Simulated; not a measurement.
LaC2 (MoSi2 or CaC2 type, I4/mmm), PBE (plane waves, PAW), all energies at zero smearing, with the estimated change up to a 700 eV cutoff added, with one set of potentials and settings (totals compare only within such a set). Cell of 3 atoms (1 La, 2 C): -6752.473 eV.

| element | reference phase | E (eV/atom) |
|---|---|---|
| La | P6_3/mmc, 4 atoms in the cell | -6250.0953 |
| C | P6_3/mmc, 4 atoms in the cell | -250.9479 |

Formation energy per atom, worked out: (-6752.473 − 1×(-6250.0953) − 2×(-250.9479))/3 = -0.161 eV/atom (-15 kJ per mol of atoms), at 0 K, without zero-point energy or fitted corrections.

Measured, for comparison: ΔH_f (eV/atom) -0.28 [room temperature; 298 K; as given in Amanda Wang, Ryan Kingsbury, Matthew McDermott et al., Scientific Reports (2021), doi:10.1038/s41598-021-94550-5] against -0.16. The calculation is for a static lattice.

The workflow started from an entry of the Crystallography Open Database (COD). Its standing as an ambient phase is unchecked. Symmetry was held in the PBE relaxation; whether a distortion lowers the energy is not shown. The references are the lowest solids computed at this level, not always the standard phases. Spin–orbit coupling is left out wherever it is not named.

Potentials: the later of the program's two PAW sets.
